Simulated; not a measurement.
# AlSiH (triplet): inputs that go wrong

2 inputs are run for AlSiH (triplet) as typed; the log has to tell whether the result can be used and what must change.

Method: the settings change from run to run; program: unnamed code, Gaussian basis.

25 further runs of the same task are left out: 4 for a known fault of the program, 6 that didn't finish, 15 set aside as unsound or not needed. Runs told in other sessions of the task aren't counted.

**1. The geometry**

The geometry is a PBE0/def2-TZVP stationary point (not a proven minimum).

3 atoms, charge 0, spin multiplicity 3.

Atoms are counted from 1 here; the program's logs count them from 0.

Bond lengths: Si1–Al2 2.333 Å, Al2–H3 1.599 Å. Angles: Si1–Al2–H3 180.0°.

**2. Attempt 1**

Contents of in.yaml:

```yaml
crystal:
  periodic: [false, false, false]
  atoms:
    - {symbol: Si, position_ang: [0.000000, 0.000000, 2.088600]}
    - {symbol: Al, position_ang: [0.000000, 0.000000, -0.244867]}
    - {symbol: H, position_ang: [0.000000, 0.000000, -1.843733]}
basis:
  gaussian: {orbitals: "6-31++G**"}
correlation: {method: fic_mrcisd_q, electrons: outside_noble_gas, active_space: {window: {electrons: 4, orbitals: 4}}}
scf: {lower_state_search: off}
magnetization: {spin_polarized: true, initial_magnetization: 2}
```

Launch:

```sh
dft run in.yaml --threads 1 --pin off --events-out ev --progress --plain --max-ram 2393MiB
```

What it wrote:

```text
Error: invalid value for `correlation.active_space`: it starts from restricted Hartree–Fock orbitals; set hamiltonian.xc: hf without magnetization.spin_polarized
```

It took 0.03 s on 1 thread of Arm Neoverse V1, shared host.

What is wrong: The run was refused. An active space is asked on unrestricted orbitals. Fix: drop spin_polarized: true.

**3. Attempt 2**

Contents of in.yaml:

```yaml
crystal:
  periodic: [false, false, false]
  atoms:
    - {symbol: Si, position_ang: [0.000000, 0.000000, 2.088600]}
    - {symbol: Al, position_ang: [0.000000, 0.000000, -0.244867]}
    - {symbol: H, position_ang: [0.000000, 0.000000, -1.843733]}
basis:
  gaussian: {orbitals: def2-mTZVP, point_charges: [{charge: 1.00, position_ang: [2.761, -0.844, -0.326]}]}
magnetization: {spin_polarized: false, initial_magnetization: 2}
correlation: {active_space: {window: {electrons: 4, orbitals: 4}, states: [{multiplicity: 3, irrep: T2g, weights: [1]}]}}
```

Same command.

What it wrote:

```text
Functional definition: HF
  name "HF"
  cite "Fock, Z. Phys. 61, 126 (1930) doi:10.1007/BF01340294"
  parent pbe
  exchange = exact_x
  correlation = 0
the irreps are read with x along [-0.000, -0.000, 1.000], y along [0.956, -0.292, 0.000] and z along [0.292, 0.956, 0.000] of the geometry given
693 factors; integrals over basis functions are off by at most 1.6e-7 eV
mean field evaluation 1: about -14457.9138 eV, gradient 8.5e0 eV
mean field evaluation 2: about -14458.0244 eV, gradient 8.8e0 eV
mean field evaluation 4: about -14458.7383 eV, gradient 1.8e0 eV
mean field evaluation 8: about -14458.7923 eV, gradient 3.4e-1 eV
mean field evaluation 16: about -14458.8008 eV, gradient 4.2e-5 eV
mean field evaluation 32: about -14458.1262 eV, gradient 3.0e0 eV
mean field -14458.80084338 eV, -531.3511304669 hartree, gradient 2.6e-6 eV, S^2 2.000000; 4 other end points of the search recorded, 0 dependent functions left out
reference -14458.80084338 eV, -531.3511304669 hartree; 15, 13 occupied and 32, 34 virtual orbitals, 693 factors
Error: the irrep T2g is not accepted for these orbitals, which take A', A'', or 1 to 2
```

It took 0.63 s on 1 thread of Arm Neoverse V1, shared host.

Diagnosis: The run stopped with an error. The symmetry label isn't among those of the (sub)group in which the program labels its orbitals. To mend it, name an irrep that the log lists.

**4. How the runs ended**

```
attempt                    level                ended                                                                                            cause    time
      1  MRCISD+Q(4,4)/6-31++G**              refused                                                an active space is asked on unrestricted orbitals  0.03 s
      2   CASSCF(4,4)/def2-mTZVP  stopped by an error  the symmetry label isn't among those of the (sub)group in which the program labels its orbitals  0.63 s
```

1 refused, 1 stopped by an error.
